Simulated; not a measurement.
### Question
Mo (bcc (W type), space group No. 229) is relaxed with the unnamed program at the PBE level (PAW). What lattice parameters of the conventional cell result?

### Answer
a = 3.160 Å.

Measured, for comparison: a (Å) 3.141 [static lattice; 0 K; as given in Daniel Mejia-Rodriguez, S. B. Trickey, Physical review. B. (2018), arXiv:1807.09216] against 3.160. The calculation is for a static lattice.

Space group Im-3m (bcc (W type)). Symmetry was held in the PBE relaxation. The run is not spin-polarised.

Potentials: the earlier of the program's two PAW sets.
